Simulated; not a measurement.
# The boron atom (doublet): density functionals in def2-SVPD, part 2 of 2

Gaussian basis; def2-SVPD, all electrons in the functionals, frozen cores in the correlation of double hybrids and RPA. The steps go on from the part before.

### Step 15. wB97M-V (unrestricted)

in.yaml reads:

```yaml
crystal:
  periodic: [false, false, false]
  atoms:
    - {symbol: B, position_ang: [0.000000, 0.000000, 0.000000]}
basis:
  gaussian: {orbitals: def2-SVPD}
magnetization: {spin_polarized: true, initial_magnetization: 1}
hamiltonian: {xc: {name: wB97M-V}}
output: {orbitals: {seedname: orbitals}}
```

The run is started by

```sh
$ dft run in.yaml --threads 1 --pin off --events-out ev --progress --plain --max-ram 2393MiB
```

Standard output:

```text
Functional definition: wB97M-V
  name "wB97M-V"
  cite "Mardirossian & Head-Gordon, J. Chem. Phys. 144, 214110 (2016) doi:10.1063/1.4952647"
  cite "Becke, J. Chem. Phys. 107, 8554 (1997) doi:10.1063/1.475007"
  cite "Vydrov & Van Voorhis, J. Chem. Phys. 133, 244103 (2010) doi:10.1063/1.3521275"
  # Of w^i u^j: cxij and so on, Table III.
  parameter omega = 0.3/bohr
  parameter cx = 0.15
  parameter cx01 = 1.007
  parameter cx10 = 0.259
  parameter css00 = 0.443
  parameter css04 = -1.437
  parameter css10 = -4.535
  parameter css20 = -3.390
  parameter css43 = 4.278
  parameter cos00 = 1.000
  parameter cos10 = 1.358
  parameter cos20 = 2.924
  parameter cos21 = -8.812
  parameter cos60 = -1.390
  parameter cos61 = 9.142
  parameter b = 6.0
  parameter c = 0.01
  gx(w, u) = 1 - cx + cx01*u + cx10*w
  gss(w, u) = css00 + css04*u^4 + css10*w + css20*w^2 + css43*w^4*u^3
  gos(w, u) = cos00 + cos10*w + (cos20 + cos21*u)*w^2 + (cos60 + cos61*u)*w^6
  exchange = spin_sum(e_x_unif_sr(omega)*gx(b97_w, b97_u_x)) + cx*exact_x_sr(omega) + exact_x_lr(omega)
  correlation = spin_sum(e_c_pw_mod_same_spin*gss(b97_w, b97_u_same))
      + integral(e_c_pw_mod_opposite_spin*gos(b97_w_opposite, b97_u_opposite)) + vv10(b, c)
139 factors; their error is unknown
47 factors; integrals over basis functions are off by at most 1.3e-4 eV
mean field evaluation 1: about -669.8804 eV, gradient 1.6e0 eV
mean field evaluation 2: about -669.9163 eV, gradient 5.1e-1 eV
mean field evaluation 4: about -669.9171 eV, gradient 7.1e-2 eV
mean field evaluation 8: about -669.9172 eV, gradient 1.3e-4 eV
mean field -669.91719695 eV, -24.6190029018 hartree, gradient 7.9e-6 eV, S^2 0.750903; 0 other end points of the search recorded, 0 dependent functions left out
reference -669.91722829 eV, -24.6190040535 hartree; 3, 2 occupied and 17, 18 virtual orbitals, 139 factors
Total energy: -669.91722829 eV, -24.6190040535 hartree
```

It took 0.66 s on 1 thread of Intel Xeon Platinum 8259CL at 2.50GHz, shared host.

From the report: ⟨S²⟩ of the determinant 0.751 (pure doublet: 0.75).

### Step 16. HSE06 (unrestricted)

Edit in.yaml of step 15 so:

```diff
@@ -7,3 +7,2 @@
 magnetization: {spin_polarized: true, initial_magnetization: 1}
-hamiltonian: {xc: {name: wB97M-V}}
-output: {orbitals: {seedname: orbitals}}
+hamiltonian: {xc: {name: HSE06}}
```

Same command.

Standard output:

```text
Functional definition: HSE06
  name "HSE06"
  cite "Heyd, Scuseria & Ernzerhof, J. Chem. Phys. 118, 8207 (2003) doi:10.1063/1.1564060"
  cite "Krukau, Vydrov, Izmaylov & Scuseria, J. Chem. Phys. 125, 224106 (2006) doi:10.1063/1.2404663"
  cite "Heyd & Scuseria, J. Chem. Phys. 120, 7274 (2004) doi:10.1063/1.1668634"
  cite "Ernzerhof & Perdew, J. Chem. Phys. 109, 3313 (1998) doi:10.1063/1.476928"
  cite "Perdew, Burke & Ernzerhof, Phys. Rev. Lett. 77, 3865 (1996) doi:10.1103/PhysRevLett.77.3865"
  parent pbe
  parameter a = 0.25
  parameter omega = 0.11/bohr
  # The whole range is PBE's own exchange, as in plane waves. The composition of these papers is wPBEh.
  exchange = pbe_x - a*pbe_x_sr(omega) + a*exact_x_sr(omega)
  correlation = pbe_c
139 factors; their error is unknown
22 factors; integrals over basis functions are off by at most 4.8e-5 eV
mean field evaluation 1: about -669.0128 eV, gradient 2.5e0 eV
mean field evaluation 2: about -669.0716 eV, gradient 4.7e-1 eV
mean field evaluation 4: about -669.0741 eV, gradient 4.3e-3 eV
mean field evaluation 8: about -669.0713 eV, gradient 5.6e-5 eV
mean field -669.07134738 eV, -24.5879185034 hartree, gradient 5.6e-5 eV, S^2 0.753818; 0 other end points of the search recorded, 0 dependent functions left out
reference -669.07137208 eV, -24.5879194110 hartree; 3, 2 occupied and 17, 18 virtual orbitals, 139 factors
Total energy: -669.07137208 eV, -24.5879194110 hartree
```

Wall time 0.33 s (1 thread of Intel Xeon Platinum 8259CL at 2.50GHz, shared host).

From the report: ⟨S²⟩ of the determinant 0.754 (pure doublet: 0.75).

### Step 17. B2PLYP (unrestricted)

Edit in.yaml of step 16 so:

```diff
@@ -7,2 +7,3 @@
 magnetization: {spin_polarized: true, initial_magnetization: 1}
-hamiltonian: {xc: {name: HSE06}}
+hamiltonian: {xc: {name: B2PLYP}}
+correlation: {electrons: outside_noble_gas}
```

Launched as before.

Standard output:

```text
Functional definition: B2PLYP
  name "B2PLYP"
  cite "Grimme, J. Chem. Phys. 124, 034108 (2006) doi:10.1063/1.2148954"
  cite "Becke, Phys. Rev. A 38, 3098 (1988) doi:10.1103/PhysRevA.38.3098"
  cite "Lee, Yang & Parr, Phys. Rev. B 37, 785 (1988) doi:10.1103/PhysRevB.37.785"
  parameter a = 0.53
  parameter c = 0.27
  exchange = (1 - a)*b88_x + a*exact_x
  correlation = (1 - c)*lyp_c + c*(mp2_os + mp2_ss)
111 factors; integrals over basis functions are off by at most 9.4e-5 eV
mean field evaluation 1: about -669.0230 eV, gradient 3.0e0 eV
mean field evaluation 2: about -669.0240 eV, gradient 3.0e0 eV
mean field evaluation 4: about -669.1453 eV, gradient 6.7e-2 eV
mean field evaluation 8: about -669.1451 eV, gradient 2.4e-3 eV
mean field -669.14509094 eV, -24.5906285294 hartree, gradient 9.8e-7 eV, S^2 0.755331; 0 other end points of the search recorded, 0 dependent functions left out
1 core orbitals not correlated: weight in the atoms' cores, before any rotation towards them, 1.000 or more for the frozen orbitals, at most 0.000 for the correlated occupied ones
reference -669.14518964 eV, -24.5906321564 hartree; 2, 1 occupied and 17, 18 virtual orbitals, 111 factors
second order -1.34835394 eV of doubles, -0.00000000 eV of singles
Total energy: -669.50924520 eV, -24.6040109516 hartree
```

Wall time 0.27 s (1 thread of Intel Xeon Platinum 8259CL at 2.50GHz, shared host).

From the report: ⟨S²⟩ of the determinant 0.755 (pure doublet: 0.75).

### Step 18. PBE-QIDH (unrestricted)

Edit in.yaml of step 17 so:

```diff
@@ -7,3 +7,3 @@
 magnetization: {spin_polarized: true, initial_magnetization: 1}
-hamiltonian: {xc: {name: B2PLYP}}
+hamiltonian: {xc: {name: PBE-QIDH}}
 correlation: {electrons: outside_noble_gas}
```

Same command.

Standard output:

```text
Functional definition: PBE-QIDH
  name "PBE-QIDH"
  cite "Brémond, Sancho-García, Pérez-Jiménez & Adamo, J. Chem. Phys. 141, 031101 (2014) doi:10.1063/1.4890314"
  cite "Perdew, Burke & Ernzerhof, Phys. Rev. Lett. 77, 3865 (1996) doi:10.1103/PhysRevLett.77.3865"
  parameter a = 3^(-1/3)
  parameter c = 1/3
  exchange = (1 - a)*pbe_x + a*exact_x
  correlation = (1 - c)*pbe_c + c*(mp2_os + mp2_ss)
111 factors; integrals over basis functions are off by at most 9.4e-5 eV
mean field evaluation 1: about -668.3096 eV, gradient 3.4e0 eV
mean field evaluation 2: about -668.3104 eV, gradient 3.4e0 eV
mean field evaluation 4: about -668.4853 eV, gradient 1.2e-1 eV
mean field evaluation 8: about -668.4852 eV, gradient 4.8e-3 eV
mean field evaluation 16: about -668.4458 eV, gradient 6.1e-1 eV
mean field -668.48519465 eV, -24.5663777877 hartree, gradient 1.8e-6 eV, S^2 0.756349; 2 other end points of the search recorded, 0 dependent functions left out
1 core orbitals not correlated: weight in the atoms' cores, before any rotation towards them, 1.000 or more for the frozen orbitals, at most 0.000 for the correlated occupied ones
reference -668.48520223 eV, -24.5663780665 hartree; 2, 1 occupied and 17, 18 virtual orbitals, 111 factors
second order -1.20935634 eV of doubles, -0.00000000 eV of singles
Total energy: -668.88832101 eV, -24.5811924084 hartree
```

Run time: 0.3 s. Hardware: 1 thread of Intel Xeon Platinum 8259CL at 2.50GHz, shared host.

From the report: ⟨S²⟩ of the determinant 0.756 (pure doublet: 0.75).

### Step 19. RPA-PBE

in.yaml reads:

```yaml
crystal:
  periodic: [false, false, false]
  atoms:
    - {symbol: B, position_ang: [0.000000, 0.000000, 0.000000]}
basis:
  gaussian: {orbitals: def2-SVPD}
magnetization: {spin_polarized: true, initial_magnetization: 1}
hamiltonian: {xc: {name: PBE}}
correlation: {method: rpa, electrons: outside_noble_gas}
```

Launched as before.

Standard output:

```text
Functional definition: PBE
  name "PBE"
  cite "Perdew, Burke & Ernzerhof, Phys. Rev. Lett. 77, 3865 (1996) doi:10.1103/PhysRevLett.77.3865"
  parent pbe
  parameter kappa = 0.804
  parameter beta = 0.06672455060314922
  exchange = pbe_x(kappa = kappa, mu = beta*pi^2/3)
  correlation = pbe_c(beta = beta)
111 factors; integrals over basis functions are off by at most 9.4e-5 eV
mean field evaluation 1: about -668.8392 eV, gradient 2.7e0 eV
mean field evaluation 2: about -668.8388 eV, gradient 2.8e0 eV
mean field evaluation 4: about -668.9150 eV, gradient 2.2e-1 eV
mean field evaluation 8: about -668.9155 eV, gradient 2.3e-5 eV
mean field evaluation 16: about -668.9154 eV, gradient 9.5e-2 eV
mean field evaluation 32: about -668.9155 eV, gradient 8.2e-6 eV
mean field -668.91547095 eV, -24.5821901502 hartree, gradient 2.9e-7 eV, S^2 0.752994; 3 other end points of the search recorded, 0 dependent functions left out
1 core orbitals not correlated: weight in the atoms' cores, before any rotation towards them, 1.000 or more for the frozen orbitals, at most 0.000 for the correlated occupied ones
reference -666.66139083 eV, -24.4993542338 hartree; 2, 1 occupied and 17, 18 virtual orbitals, 111 factors
Total energy: -669.64603089 eV, -24.6090377329 hartree
```

Wall time 0.69 s (1 thread of Intel Xeon Platinum 8259CL at 2.50GHz, shared host).

From the report: ⟨S²⟩ of the determinant 0.753 (pure doublet: 0.75).

### Step 20. Side by side

| functional | energy (eV) | ⟨S²⟩ | time |
| --- | --- | --- | --- |
| SPW92 | -661.8905 | 0.752 | 0.18 s |
| PBE | -668.9155 | 0.753 | 0.36 s |
| BLYP | -670.0252 | 0.753 | 0.6 s |
| revPBE | -670.0797 | 0.753 | 0.36 s |
| r2SCAN | -669.6093 | 0.757 | 1.2 s |
| B97M-V | -670.3877 | 0.752 | 1.5 s |
| PBE0 | -669.1252 | 0.754 | 0.21 s |
| B3LYP | -670.3597 | 0.753 | 0.27 s |
| r2SCANh | -669.6286 | 0.757 | 0.84 s |
| r2SCAN0 | -669.6579 | 0.757 | 0.78 s |
| BHLYP | -670.0640 | 0.755 | 0.21 s |
| CAM-B3LYP | -669.7271 | 0.753 | 0.3 s |
| wB97X-V | -670.0905 | 0.753 | 0.66 s |
| wB97M-V | -669.9172 | 0.751 | 0.66 s |
| HSE06 | -669.0714 | 0.754 | 0.33 s |
| B2PLYP | -669.5092 | 0.755 | 0.27 s |
| PBE-QIDH | -668.8883 | 0.756 | 0.3 s |
| RPA-PBE | -669.6460 | 0.753 | 0.69 s |

Orbital levels of the runs that wrote orbitals: PBE HOMO -4.14, LUMO -3.59 eV; PBE0 HOMO -5.40, LUMO -2.43 eV; wB97M-V HOMO -7.17, LUMO -0.26 eV.

### Step 21. Results

This closing draws on all 2 parts.

| quantity | value |
| --- | --- |
| spread of total energies | 8.5 eV |
| quickest, slowest | SPW92 0.18 s, B97M-V 1.5 s |

**Reading.** Total energies of different functionals can't be ranked; only differences within one functional count. These atomic energies are the zero for atomisation energies at the same level.
